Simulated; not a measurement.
# BSiH5 (singlet): B2PLYP, RKS PBE0, RPA-PBE over a scan of the distance B1–H4 along a hydrogen transfer, cc-pVDZ

How well do these functionals follow the top wave-function level for BSiH5 (singlet) over a scan of the distance B1–H4 along a hydrogen transfer?

Computed with an electronic-structure code, Gaussian basis. Level: cc-pVDZ, all electrons in the functionals, frozen cores in the correlation of double hybrids and RPA.

The runs, in order: B2PLYP, RKS PBE0, RPA-PBE, at 1.110 Å; 1.194 Å; 1.296 Å; 1.398 Å; 1.501 Å; 1.603 Å; 1.705 Å; 1.808 Å; 1.910 Å.

6 further runs of the same task are left out: 1 for a mislabelled method, 4 that didn't finish, 1 set aside as unsound or not needed.

## (1) The system

The geometry derives from fragments relaxed apart (PBE0/def2-TZVP) and kept rigid, so it is no stationary point. A hydrogen atom is moved between rigid fragments.

7 atoms, charge 0, spin multiplicity 1.

Atoms are counted from 1 here; the program's logs count them from 0.

Bond lengths: B1–H2 1.193 Å, B1–H3 1.193 Å, Si5–H6 1.526 Å, Si5–H7 1.526 Å. Angles: H2–B1–H3 120.0°, H6–Si5–H7 91.2°.

No dispersion term is added.

The geometry shown and the zero of energy belong to the point 1.501 Å. The yardstick, RCCSDT(Q), and other wave-function levels (R restricted, U unrestricted, valence and pair active spaces) come from earlier runs.

## (2) B2PLYP, 1.110 Å

Input file in.yaml:

```yaml
crystal:
  periodic: [false, false, false]
  atoms:
    - {symbol: B, position_ang: [-2.321311, 0.040114, 0.000000]}
    - {symbol: H, position_ang: [-2.918044, 1.073685, 0.000000]}
    - {symbol: H, position_ang: [-2.918044, -0.993457, 0.000000]}
    - {symbol: H, position_ang: [-1.211311, 0.040114, 0.000000]}
    - {symbol: Si, position_ang: [1.028689, 0.040114, 0.000000]}
    - {symbol: H, position_ang: [1.640870, -0.834170, 1.090012]}
    - {symbol: H, position_ang: [1.640870, -0.834170, -1.090012]}
basis:
  gaussian: {orbitals: cc-pVDZ}
magnetization: {spin_polarized: true, initial_magnetization: 0}
hamiltonian: {xc: {name: B2PLYP}}
correlation: {electrons: outside_noble_gas}
```

On the command line:

```sh
$ dft run in.yaml --threads 1 --pin off --events-out ev --progress --plain --max-ram 2393MiB
```

Output (excerpt; [...] marks lines left out):

```text
Functional definition: B2PLYP
  name "B2PLYP"
  cite "Grimme, J. Chem. Phys. 124, 034108 (2006) doi:10.1063/1.2148954"
  cite "Becke, Phys. Rev. A 38, 3098 (1988) doi:10.1103/PhysRevA.38.3098"
  cite "Lee, Yang & Parr, Phys. Rev. B 37, 785 (1988) doi:10.1103/PhysRevB.37.785"
[...]
530 factors; integrals over basis functions are off by at most 1.1e-3 eV
[...]
mean field -8624.99343655 eV, -316.9626625628 hartree, gradient 6.9e-6 eV, S^2 0.000000; 2 other end points of the search recorded, 0 dependent functions left out
6 core orbitals not correlated: weight in the atoms' cores, before any rotation towards them, 1.000 or more for the frozen orbitals, at most 0.000 for the correlated occupied ones
reference -8624.99359951 eV, -316.9626685512 hartree; 6, 6 occupied and 45, 45 virtual orbitals, 530 factors
second order -6.26208899 eV of doubles, -0.00000000 eV of singles
Total energy: -8626.68436353 eV, -317.0248029831 hartree
```

It took 3.8 s on 1 thread of Arm Neoverse V1, shared host.

From the report: ⟨S²⟩ of the determinant 0.000 (pure singlet: 0.00).

## (3) B2PLYP, 1.194 Å

Input file in.yaml:

```yaml
crystal:
  periodic: [false, false, false]
  atoms:
    - {symbol: B, position_ang: [-2.323226, 0.040114, 0.000000]}
    - {symbol: H, position_ang: [-2.919959, 1.073685, 0.000000]}
    - {symbol: H, position_ang: [-2.919959, -0.993457, 0.000000]}
    - {symbol: H, position_ang: [-1.129760, 0.040114, 0.000000]}
    - {symbol: Si, position_ang: [1.026774, 0.040114, 0.000000]}
    - {symbol: H, position_ang: [1.638955, -0.834170, 1.090012]}
    - {symbol: H, position_ang: [1.638955, -0.834170, -1.090012]}
basis:
  gaussian: {orbitals: cc-pVDZ}
magnetization: {spin_polarized: true, initial_magnetization: 0}
hamiltonian: {xc: {name: B2PLYP}}
correlation: {electrons: outside_noble_gas}
```

The command is unchanged.

Output (excerpt; [...] marks lines left out):

```text
Functional definition: B2PLYP
  name "B2PLYP"
  cite "Grimme, J. Chem. Phys. 124, 034108 (2006) doi:10.1063/1.2148954"
  cite "Becke, Phys. Rev. A 38, 3098 (1988) doi:10.1103/PhysRevA.38.3098"
  cite "Lee, Yang & Parr, Phys. Rev. B 37, 785 (1988) doi:10.1103/PhysRevB.37.785"
[...]
530 factors; integrals over basis functions are off by at most 1.2e-3 eV
[...]
mean field -8625.09075084 eV, -316.9662387970 hartree, gradient 6.5e-6 eV, S^2 0.000000; 2 other end points of the search recorded, 0 dependent functions left out
6 core orbitals not correlated: weight in the atoms' cores, before any rotation towards them, 1.000 or more for the frozen orbitals, at most 0.000 for the correlated occupied ones
reference -8625.09091346 eV, -316.9662447729 hartree; 6, 6 occupied and 45, 45 virtual orbitals, 530 factors
second order -6.31599756 eV of doubles, -0.00000000 eV of singles
Total energy: -8626.79623280 eV, -317.0289141028 hartree
```

Run time: 3.8 s. Hardware: 1 thread of Arm Neoverse V1, shared host.

From the report: ⟨S²⟩ of the determinant 0.000 (pure singlet: 0.00).

## (4) B2PLYP, 1.296 Å

Input file in.yaml:

```yaml
crystal:
  periodic: [false, false, false]
  atoms:
    - {symbol: B, position_ang: [-2.325578, 0.040114, 0.000000]}
    - {symbol: H, position_ang: [-2.922311, 1.073685, 0.000000]}
    - {symbol: H, position_ang: [-2.922311, -0.993457, 0.000000]}
    - {symbol: H, position_ang: [-1.029578, 0.040114, 0.000000]}
    - {symbol: Si, position_ang: [1.024422, 0.040114, 0.000000]}
    - {symbol: H, position_ang: [1.636603, -0.834170, 1.090012]}
    - {symbol: H, position_ang: [1.636602, -0.834170, -1.090012]}
basis:
  gaussian: {orbitals: cc-pVDZ}
magnetization: {spin_polarized: true, initial_magnetization: 0}
hamiltonian: {xc: {name: B2PLYP}}
correlation: {electrons: outside_noble_gas}
```

Same command.

Output (excerpt; [...] marks lines left out):

```text
Functional definition: B2PLYP
  name "B2PLYP"
  cite "Grimme, J. Chem. Phys. 124, 034108 (2006) doi:10.1063/1.2148954"
  cite "Becke, Phys. Rev. A 38, 3098 (1988) doi:10.1103/PhysRevA.38.3098"
  cite "Lee, Yang & Parr, Phys. Rev. B 37, 785 (1988) doi:10.1103/PhysRevB.37.785"
[...]
530 factors; integrals over basis functions are off by at most 1.3e-3 eV
[...]
mean field -8624.98432325 eV, -316.9623276550 hartree, gradient 1.3e-6 eV, S^2 0.000000; 2 other end points of the search recorded, 0 dependent functions left out
6 core orbitals not correlated: weight in the atoms' cores, before any rotation towards them, 1.000 or more for the frozen orbitals, at most 0.000 for the correlated occupied ones
reference -8624.98448533 eV, -316.9623336114 hartree; 6, 6 occupied and 45, 45 virtual orbitals, 530 factors
second order -6.39649170 eV of doubles, -0.00000000 eV of singles
Total energy: -8626.71153809 eV, -317.0258016297 hartree
```

Run time: 3.8 s. Hardware: 1 thread of Arm Neoverse V1, shared host.

From the report: ⟨S²⟩ of the determinant 0.000 (pure singlet: 0.00).

## (5) B2PLYP, 1.398 Å

Input file in.yaml:

```yaml
crystal:
  periodic: [false, false, false]
  atoms:
    - {symbol: B, position_ang: [-2.327918, 0.040114, 0.000000]}
    - {symbol: H, position_ang: [-2.924651, 1.073685, 0.000000]}
    - {symbol: H, position_ang: [-2.924651, -0.993457, 0.000000]}
    - {symbol: H, position_ang: [-0.929918, 0.040114, 0.000000]}
    - {symbol: Si, position_ang: [1.022082, 0.040114, 0.000000]}
    - {symbol: H, position_ang: [1.634263, -0.834170, 1.090012]}
    - {symbol: H, position_ang: [1.634262, -0.834170, -1.090012]}
basis:
  gaussian: {orbitals: cc-pVDZ}
magnetization: {spin_polarized: true, initial_magnetization: 0}
hamiltonian: {xc: {name: B2PLYP}}
correlation: {electrons: outside_noble_gas}
```

Launched as before.

Output (excerpt; [...] marks lines left out):

```text
Functional definition: B2PLYP
  name "B2PLYP"
  cite "Grimme, J. Chem. Phys. 124, 034108 (2006) doi:10.1063/1.2148954"
  cite "Becke, Phys. Rev. A 38, 3098 (1988) doi:10.1103/PhysRevA.38.3098"
  cite "Lee, Yang & Parr, Phys. Rev. B 37, 785 (1988) doi:10.1103/PhysRevB.37.785"
[...]
530 factors; integrals over basis functions are off by at most 1.4e-3 eV
[...]
mean field -8624.73694536 eV, -316.9532366852 hartree, gradient 2.0e-6 eV, S^2 0.000000; 2 other end points of the search recorded, 0 dependent functions left out
6 core orbitals not correlated: weight in the atoms' cores, before any rotation towards them, 1.000 or more for the frozen orbitals, at most 0.000 for the correlated occupied ones
reference -8624.73710676 eV, -316.9532426165 hartree; 6, 6 occupied and 45, 45 virtual orbitals, 530 factors
second order -6.49571604 eV of doubles, -0.00000000 eV of singles
Total energy: -8626.49095009 eV, -317.0176951701 hartree
```

Wall time 3.6 s (1 thread of Arm Neoverse V1, shared host).

From the report: ⟨S²⟩ of the determinant 0.000 (pure singlet: 0.00).

## (6) B2PLYP, 1.501 Å

Input file in.yaml:

```yaml
crystal:
  periodic: [false, false, false]
  atoms:
    - {symbol: B, position_ang: [-2.330281, 0.040114, 0.000000]}
    - {symbol: H, position_ang: [-2.927014, 1.073685, 0.000000]}
    - {symbol: H, position_ang: [-2.927014, -0.993457, 0.000000]}
    - {symbol: H, position_ang: [-0.829281, 0.040114, 0.000000]}
    - {symbol: Si, position_ang: [1.019719, 0.040114, 0.000000]}
    - {symbol: H, position_ang: [1.631900, -0.834170, 1.090012]}
    - {symbol: H, position_ang: [1.631900, -0.834170, -1.090012]}
basis:
  gaussian: {orbitals: cc-pVDZ}
magnetization: {spin_polarized: true, initial_magnetization: 0}
hamiltonian: {xc: {name: B2PLYP}}
correlation: {electrons: outside_noble_gas}
```

Launched as before.

Output (excerpt; [...] marks lines left out):

```text
Functional definition: B2PLYP
  name "B2PLYP"
  cite "Grimme, J. Chem. Phys. 124, 034108 (2006) doi:10.1063/1.2148954"
  cite "Becke, Phys. Rev. A 38, 3098 (1988) doi:10.1103/PhysRevA.38.3098"
  cite "Lee, Yang & Parr, Phys. Rev. B 37, 785 (1988) doi:10.1103/PhysRevB.37.785"
[...]
532 factors; integrals over basis functions are off by at most 1.4e-3 eV
[...]
mean field -8624.42042091 eV, -316.9416046264 hartree, gradient 3.6e-6 eV, S^2 0.060914; 3 other end points of the search recorded, 0 dependent functions left out
6 core orbitals not correlated: weight in the atoms' cores, before any rotation towards them, 1.000 or more for the frozen orbitals, at most 0.000 for the correlated occupied ones
reference -8624.42058163 eV, -316.9416105328 hartree; 6, 6 occupied and 45, 45 virtual orbitals, 532 factors
second order -6.56109469 eV of doubles, -0.00000000 eV of singles
Total energy: -8626.19207720 eV, -317.0067117940 hartree
```

Run time: 6 s. Hardware: 1 thread of Arm Neoverse V1, shared host.

From the report: ⟨S²⟩ of the determinant 0.061 (pure singlet: 0.00).

## (7) B2PLYP, 1.603 Å

Input file in.yaml:

```yaml
crystal:
  periodic: [false, false, false]
  atoms:
    - {symbol: B, position_ang: [-2.332621, 0.040114, 0.000000]}
    - {symbol: H, position_ang: [-2.929354, 1.073685, 0.000000]}
    - {symbol: H, position_ang: [-2.929354, -0.993457, 0.000000]}
    - {symbol: H, position_ang: [-0.729621, 0.040114, 0.000000]}
    - {symbol: Si, position_ang: [1.017379, 0.040114, 0.000000]}
    - {symbol: H, position_ang: [1.629560, -0.834170, 1.090012]}
    - {symbol: H, position_ang: [1.629560, -0.834170, -1.090012]}
basis:
  gaussian: {orbitals: cc-pVDZ}
magnetization: {spin_polarized: true, initial_magnetization: 0}
hamiltonian: {xc: {name: B2PLYP}}
correlation: {electrons: outside_noble_gas}
```

Launched as before.

Output (excerpt; [...] marks lines left out):

```text
Functional definition: B2PLYP
  name "B2PLYP"
  cite "Grimme, J. Chem. Phys. 124, 034108 (2006) doi:10.1063/1.2148954"
  cite "Becke, Phys. Rev. A 38, 3098 (1988) doi:10.1103/PhysRevA.38.3098"
  cite "Lee, Yang & Parr, Phys. Rev. B 37, 785 (1988) doi:10.1103/PhysRevB.37.785"
[...]
530 factors; integrals over basis functions are off by at most 1.5e-3 eV
[...]
mean field -8624.11479545 eV, -316.9303730979 hartree, gradient 3.6e-6 eV, S^2 0.289356; 6 other end points of the search recorded, 0 dependent functions left out
6 core orbitals not correlated: weight in the atoms' cores, before any rotation towards them, 1.000 or more for the frozen orbitals, at most 0.000 for the correlated occupied ones
reference -8624.11495592 eV, -316.9303789948 hartree; 6, 6 occupied and 45, 45 virtual orbitals, 530 factors
second order -6.45390547 eV of doubles, -0.00000000 eV of singles
Total energy: -8625.85751039 eV, -316.9944166907 hartree
```

Wall time 6 s (1 thread of Arm Neoverse V1, shared host).

From the report: ⟨S²⟩ of the determinant 0.289 (pure singlet: 0.00).

From 1.501 Å: +32.3 kJ/mol.

## (8) B2PLYP, 1.705 Å

Input file in.yaml:

```yaml
crystal:
  periodic: [false, false, false]
  atoms:
    - {symbol: B, position_ang: [-2.334961, 0.040114, 0.000000]}
    - {symbol: H, position_ang: [-2.931694, 1.073685, 0.000000]}
    - {symbol: H, position_ang: [-2.931694, -0.993457, 0.000000]}
    - {symbol: H, position_ang: [-0.629961, 0.040114, 0.000000]}
    - {symbol: Si, position_ang: [1.015039, 0.040114, 0.000000]}
    - {symbol: H, position_ang: [1.627220, -0.834170, 1.090012]}
    - {symbol: H, position_ang: [1.627220, -0.834170, -1.090012]}
basis:
  gaussian: {orbitals: cc-pVDZ}
magnetization: {spin_polarized: true, initial_magnetization: 0}
hamiltonian: {xc: {name: B2PLYP}}
correlation: {electrons: outside_noble_gas}
```

Same command.

Output (excerpt; [...] marks lines left out):

```text
Functional definition: B2PLYP
  name "B2PLYP"
  cite "Grimme, J. Chem. Phys. 124, 034108 (2006) doi:10.1063/1.2148954"
  cite "Becke, Phys. Rev. A 38, 3098 (1988) doi:10.1103/PhysRevA.38.3098"
  cite "Lee, Yang & Parr, Phys. Rev. B 37, 785 (1988) doi:10.1103/PhysRevB.37.785"
[...]
531 factors; integrals over basis functions are off by at most 1.8e-3 eV
[...]
mean field -8623.88375469 eV, -316.9218825066 hartree, gradient 2.4e-6 eV, S^2 0.533845; 7 other end points of the search recorded, 0 dependent functions left out
6 core orbitals not correlated: weight in the atoms' cores, before any rotation towards them, 1.000 or more for the frozen orbitals, at most 0.000 for the correlated occupied ones
reference -8623.88391561 eV, -316.9218884200 hartree; 6, 6 occupied and 45, 45 virtual orbitals, 531 factors
second order -6.26372655 eV of doubles, -0.00000000 eV of singles
Total energy: -8625.57512177 eV, -316.9840391004 hartree
```

Run time: 7 s. Hardware: 1 thread of Arm Neoverse V1, shared host.

From the report: ⟨S²⟩ of the determinant 0.534 (pure singlet: 0.00). The determinant is far from a pure spin state, so its energy mixes those of several spin states (harmless only where they are near-degenerate, as at dissociation).

From 1.501 Å: +59.5 kJ/mol.

## (9) B2PLYP, 1.808 Å

Input file in.yaml:

```yaml
crystal:
  periodic: [false, false, false]
  atoms:
    - {symbol: B, position_ang: [-2.337324, 0.040114, 0.000000]}
    - {symbol: H, position_ang: [-2.934057, 1.073685, 0.000000]}
    - {symbol: H, position_ang: [-2.934057, -0.993457, 0.000000]}
    - {symbol: H, position_ang: [-0.529324, 0.040114, 0.000000]}
    - {symbol: Si, position_ang: [1.012676, 0.040114, 0.000000]}
    - {symbol: H, position_ang: [1.624857, -0.834170, 1.090012]}
    - {symbol: H, position_ang: [1.624857, -0.834170, -1.090012]}
basis:
  gaussian: {orbitals: cc-pVDZ}
magnetization: {spin_polarized: true, initial_magnetization: 0}
hamiltonian: {xc: {name: B2PLYP}}
correlation: {electrons: outside_noble_gas}
```

The command is unchanged.

Output (excerpt; [...] marks lines left out):

```text
Functional definition: B2PLYP
  name "B2PLYP"
  cite "Grimme, J. Chem. Phys. 124, 034108 (2006) doi:10.1063/1.2148954"
  cite "Becke, Phys. Rev. A 38, 3098 (1988) doi:10.1103/PhysRevA.38.3098"
  cite "Lee, Yang & Parr, Phys. Rev. B 37, 785 (1988) doi:10.1103/PhysRevB.37.785"
[...]
530 factors; integrals over basis functions are off by at most 1.9e-3 eV
[...]
mean field -8623.72572354 eV, -316.9160749688 hartree, gradient 2.8e-6 eV, S^2 0.718678; 5 other end points of the search recorded, 0 dependent functions left out
6 core orbitals not correlated: weight in the atoms' cores, before any rotation towards them, 1.000 or more for the frozen orbitals, at most 0.000 for the correlated occupied ones
reference -8623.72588499 eV, -316.9160809020 hartree; 6, 6 occupied and 45, 45 virtual orbitals, 530 factors
second order -6.06031667 eV of doubles, -0.00000000 eV of singles
Total energy: -8625.36217049 eV, -316.9762132850 hartree
```

Run time: 6 s. Hardware: 1 thread of Arm Neoverse V1, shared host.

From the report: ⟨S²⟩ of the determinant 0.719 (pure singlet: 0.00). The determinant is far from a pure spin state, so its energy mixes those of several spin states (harmless only where they are near-degenerate, as at dissociation).

From 1.501 Å: +80.1 kJ/mol.

[end of part 1 of 3]
